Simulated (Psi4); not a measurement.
# C2H4Cl2 (1,1-dichloroethane): CAM-B3LYP/cc-pVDZ

What is the vertical ionisation energy of C2H4Cl2 (1,1-dichloroethane) at CAM-B3LYP/cc-pVDZ? 

The results are computed with Psi4 1.11.

2 further runs of the same task are left out: 2 set aside as unsound or not needed.

**Measured values to compare with.**

NIST CCCBDB quotes, for the gas: dipole moment 2.06 D.

The runs below are set against these values where they give the same quantity.

## (1) The system as given

C2H4Cl2: 8 atoms, total charge 0, spin state singlet. As SMILES, `CC(Cl)Cl`. Geometry: relaxed at PBE0-D4/def2-TZVP.

Bond lengths: C1–C2 1.504 Å, C2–Cl3 1.777 Å, C2–Cl4 1.777 Å, C1–H5 1.090 Å, C1–H6 1.091 Å, C1–H7 1.091 Å, C2–H8 1.087 Å. Some angles: C1–C2–Cl3 110.8°, C1–C2–Cl4 110.8°, Cl3–C2–Cl4 110.4°, C1–C2–H8 112.5°, Cl3–C2–H8 106.0°, Cl4–C2–H8 106.0°, C2–C1–H5 110.4°, C2–C1–H6 109.6°, C2–C1–H7 109.6°, H5–C1–H6 109.0°.

## (2) Energy and forces at CAM-B3LYP/cc-pVDZ

File input.json:

```json
{
 "schema_name": "qcschema_input",
 "schema_version": 1,
 "molecule": {
  "schema_name": "qcschema_molecule",
  "schema_version": 2,
  "symbols": ["C", "C", "Cl", "Cl", "H", "H", "H", "H"],
  "geometry": [0.40254946, 1.50822821, -0.00400622, -0.35135678, -1.21966704, 0.24899031, 2.0934386, -3.24218421, -0.85220979, -3.20788569, -1.82870687, -1.40918767, 0.73618061, 1.98005503, -1.98128336, -1.10182371, 2.71334436, 0.72941539, 2.12996701, 1.85166704, 1.06907476, -0.7010506, -1.76271763, 2.19918767],
  "molecular_charge": 0,
  "molecular_multiplicity": 1,
  "fix_symmetry": "c1",
  "fix_com": true,
  "fix_orientation": true
 },
 "driver": "gradient",
 "model": {
  "method": "cam-b3lyp",
  "basis": "cc-pVDZ"
 },
 "keywords": {
  "puream": true,
  "e_convergence": 1e-09,
  "d_convergence": 1e-08,
  "scf_type": "pk",
  "dft_radial_points": 99,
  "dft_spherical_points": 590,
  "scf_properties": ["QUADRUPOLE", "MAYER_INDICES", "WIBERG_LOWDIN_INDICES"]
 }
}
```

On the command line:

```sh
$ psi4 --qcschema input.json -n 1 --memory 2200MB
```

stdout:

```text
[...]
  Running in c1 symmetry.
[...]
  Nuclear repulsion =  209.822857910005155
[...]
  Multiplicity = 1
[...]
  Nalpha       = 25
  Nbeta        = 25
[...]
    Number of basis functions: 84
[...]
   @RKS iter   1:  -998.89364338924156   -1.15191e-01   5.52051e-03 DIIS/ADIIS
[...]
   @RKS iter  11:  -999.00664165946671   -2.38742e-12   3.97588e-09 DIIS
[...]
    Orbital Energies [Eh]
    ---------------------
    Doubly Occupied:
       1A   -101.613677     2A   -101.613676     3A    -10.381137
       4A    -10.279992     5A     -9.533371     6A     -9.533322
       7A     -7.297176     8A     -7.297176     9A     -7.287004
      10A     -7.287003    11A     -7.286760    12A     -7.286758
      13A     -0.995491    14A     -0.902813    15A     -0.830834
      16A     -0.691858    17A     -0.565615    18A     -0.539049
      19A     -0.510470    20A     -0.461501    21A     -0.457395
      22A     -0.389187    23A     -0.382631    24A     -0.364312
      25A     -0.361854
[...]
  @RKS Final Energy:  -999.00664165946671
   => Energetics <=
    Nuclear Repulsion Energy =            209.8228579100051547
    One-Electron Energy =               -1793.3723264657451182
    Two-Electron Energy =                 636.6966882586924612
    DFT Exchange-Correlation Energy =     -52.1538613624190859
    Empirical Dispersion Energy =           0.0000000000000000
    VV10 Nonlocal Energy =                  0.0000000000000000
    Total Energy =                       -999.0066416594667089
[...]
 Multipole Moments:
 ------------------------------------------------------------------------------------
     Multipole            Electronic (a.u.)      Nuclear  (a.u.)        Total (a.u.)
 ------------------------------------------------------------------------------------
 L = 1.  Multiply by 2.5417464519 to convert [e a0] to [Debye]
 Dipole X            :         17.6868483          -17.5751711            0.1116772
 Dipole Y            :         80.3118907          -79.6914325            0.6204581
 Dipole Z            :         35.4691081          -34.9574578            0.5116503
 Magnitude           :                                                    0.8119274
 L = 2.  Multiply by 1.3450342976 to convert [e a0^2] to [Debye ang]
 Quadrupole XX       :       -287.6837803          257.9384628          -29.7453174
 Quadrupole XY       :          5.9521644           -5.7956832            0.1564812
[...]
  -Total Gradient:
     Atom            X                  Y                   Z
    ------   -----------------  -----------------  -----------------
       1        0.000343081777     0.000946007096    -0.000931106517
       2       -0.000603953870    -0.002688660408    -0.001068208191
       3       -0.006343270379     0.005054995377     0.002458053922
       4        0.007394487417     0.001392667752     0.003902106291
       5       -0.000909255164    -0.001281907061     0.005409083046
       6        0.003785300019    -0.003298835834    -0.001904876018
       7       -0.004461109583    -0.001097918468    -0.002769369685
       8        0.000796571542     0.000984759307    -0.005085120873
[...]
```

The result, in JSON:

```text
{
 "driver": "gradient",
 "model": {
  "method": "cam-b3lyp",
  "basis": "cc-pVDZ"
 },
 "success": true,
 "return_result": [0.00034308177656695166, 0.0009460070956125305, -0.0009311065174093065, -0.0006039538700599685, -0.002688660407507912, -0.0010682081909092894, -0.006343270379069996, 0.005054995377024932, 0.0024580539224951306, 0.007394487416772594, 0.0013926677524791382, 0.003902106291266763, -0.0009092551643160689, -0.001281907060786791, 0.005409083046392205, 0.0037853000187187402, -0.003298835834433092, -0.001904876018163859, -0.0044611095828307745, -0.0010979184675025157, -0.0027693696854765304, 0.0007965715416829791, 0.0009847593072652011, -0.0050851208728361075],
 "properties": {
  "calcinfo_nbasis": 84,
  "calcinfo_nmo": 84,
  "calcinfo_nalpha": 25,
  "calcinfo_nbeta": 25,
  "calcinfo_natom": 8,
  "nuclear_repulsion_energy": 209.82285791000515,
  "return_energy": -999.0066416594667,
  "return_gradient": [0.00034308177656695166, 0.0009460070956125305, -0.0009311065174093065, -0.0006039538700599685, -0.002688660407507912, -0.0010682081909092894, -0.006343270379069996, 0.005054995377024932, 0.0024580539224951306, 0.007394487416772594, 0.0013926677524791382, 0.003902106291266763, -0.0009092551643160689, -0.001281907060786791, 0.005409083046392205, 0.0037853000187187402, -0.003298835834433092, -0.001904876018163859, -0.0044611095828307745, -0.0010979184675025157, -0.0027693696854765304, 0.0007965715416829791, 0.0009847593072652011, -0.0050851208728361075],
  "scf_one_electron_energy": -1793.3723264657451,
  "scf_two_electron_energy": 636.6966882586925,
  "scf_xc_energy": -52.153861362419086,
  "scf_dipole_moment": [0.1116771952240363, 0.620458116315362, 0.5116502736077564],
  "scf_total_energy": -999.0066416594667,
  "scf_total_gradient": [0.00034308177656695166, 0.0009460070956125305, -0.0009311065174093065, -0.0006039538700599685, -0.002688660407507912, -0.0010682081909092894, -0.006343270379069996, 0.005054995377024932, 0.0024580539224951306, 0.007394487416772594, 0.0013926677524791382, 0.003902106291266763, -0.0009092551643160689, -0.001281907060786791, 0.005409083046392205, 0.0037853000187187402, -0.003298835834433092, -0.001904876018163859, -0.0044611095828307745, -0.0010979184675025157, -0.0027693696854765304, 0.0007965715416829791, 0.0009847593072652011, -0.0050851208728361075],
  "scf_iterations": 11
 }
}
```

It took 2.1 min on 1 thread of Intel Xeon Platinum 8259CL at 2.50GHz (Skylake/Cascade Lake), shared host; peak memory 1.5 GiB.

## (3) The doublet cation, same level

File c2h4cl2.py:

```python
import psi4

psi4.set_memory(2200000000)
psi4.set_num_threads(1)
psi4.set_output_file('run.log', False)

molecule = psi4.geometry("""
1 2
C      0.213020     0.798120    -0.002120
C     -0.185930    -0.645420     0.131760
Cl     1.107800    -1.715690    -0.450970
Cl    -1.697540    -0.967710    -0.745710
H      0.389570     1.047800    -1.048450
H     -0.583060     1.435840     0.385990
H      1.127130     0.979860     0.565730
H     -0.370980    -0.932790     1.163760
symmetry c1
""")

options = {'basis': 'cc-pVDZ', 'reference': 'uks', 'puream': True, 'e_convergence': 1e-09, 'd_convergence': 1e-08, 'scf_type': 'pk', 'dft_radial_points': 99, 'dft_spherical_points': 590, 'maxiter': 100}
psi4.set_options(options)

E = psi4.gradient("cam-b3lyp")
print('gradient / Eh bohr^-1')
print(E.np.round(6))
```

On the command line:

```sh
$ python c2h4cl2.py
```

run.log, cut to the lines that bear on the results:

```text
[...]
  Running in c1 symmetry.
[...]
  Nuclear repulsion =  209.822857765772625
[...]
  Multiplicity = 2
[...]
  Nalpha       = 25
  Nbeta        = 24
[...]
    Number of basis functions: 84
[...]
   @UKS iter   1:  -998.48357648157389    2.94876e-01   5.57061e-03 DIIS/ADIIS
[...]
   @UKS iter  18:  -998.59869612823888   -1.47793e-12   5.00375e-09 DIIS
[...]
   @S^2 Observed:                7.573010795E-01
[...]
  @UKS Final Energy:  -998.59869612823888
   => Energetics <=
    Nuclear Repulsion Energy =            209.8228577657726248
    One-Electron Energy =               -1780.1933244177996585
    Two-Electron Energy =                 623.6950717110455571
    DFT Exchange-Correlation Energy =     -51.9233011872574295
    Empirical Dispersion Energy =           0.0000000000000000
    VV10 Nonlocal Energy =                  0.0000000000000000
    Total Energy =                       -998.5986961282388847
[...]
 Multipole Moments:
 ------------------------------------------------------------------------------------
     Multipole            Electronic (a.u.)      Nuclear  (a.u.)        Total (a.u.)
 ------------------------------------------------------------------------------------
 L = 1.  Multiply by 2.5417464519 to convert [e a0] to [Debye]
 Dipole X            :         -1.3857860            1.4538219            0.0680359
 Dipole Y            :         -6.1457369            6.5811276            0.4353907
 Dipole Z            :         -2.4066763            2.8639390            0.4572628
 Magnitude           :                                                    0.6350458
[...]
  -Total Gradient:
     Atom            X                  Y                   Z
    ------   -----------------  -----------------  -----------------
       1        0.000819579342     0.005914974932     0.007140845811
       2       -0.005530403123    -0.031033574538    -0.026114662042
       3        0.011411583173     0.011579504249     0.014691643044
       4       -0.006825501128     0.016442542056     0.012776385548
       5       -0.001305764547    -0.002654205010     0.005701580881
       6        0.004429142243    -0.003600690526    -0.004192189364
       7       -0.004711464695    -0.001161075621    -0.005150670057
       8        0.001714605267     0.004523199801    -0.004842752098
[...]
```

The script printed:

```text
gradient / Eh bohr^-1
[[ 0.00082   0.005915  0.007141]
 [-0.00553  -0.031034 -0.026115]
 [ 0.011412  0.01158   0.014692]
 [-0.006826  0.016443  0.012776]
 [-0.001306 -0.002654  0.005702]
 [ 0.004429 -0.003601 -0.004192]
 [-0.004711 -0.001161 -0.005151]
 [ 0.001715  0.004523 -0.004843]]
```

Wall time 2.6 min (1 thread of Intel Xeon Platinum 8259CL at 2.50GHz (Skylake/Cascade Lake), shared host); peak memory 1.5 GiB.

## (4) Summary of results

At CAM-B3LYP/cc-pVDZ:

```
                                          quantity          value
                     singlet C2H4Cl2: total energy  -999.00664 Eh
                    singlet C2H4Cl2: dipole moment         2.06 D
                      singlet C2H4Cl2: HOMO energy       -9.85 eV
                      singlet C2H4Cl2: LUMO energy        1.62 eV
                    singlet C2H4Cl2: HOMO–LUMO gap       11.47 eV
         singlet C2H4Cl2: largest force on an atom     0.436 eV/Å
                      doublet cation: total energy  -998.59870 Eh
doublet cation: HOMO energy (highest over α and β)      -16.55 eV
 doublet cation: LUMO energy (lowest over α and β)      -12.34 eV
                              doublet cation: ⟨S²⟩          0.757
          doublet cation: largest force on an atom     2.105 eV/Å
vertical ionisation energy (to the doublet cation)      11.101 eV
```

What this shows: Removing an electron at fixed nuclei costs 11.10 eV (1071 kJ/mol). The largest force (singlet C2H4Cl2) is 0.44 eV/Å: the shape isn't a stationary point for this species at this level. The negative HOMO energy of the first species, 9.85 eV, lies 1.25 eV below that difference. At CAM-B3LYP/cc-pVDZ: Experiment gives 2.06 D for the dipole moment (NIST CCCBDB), so the computed value is within 0.01 D.
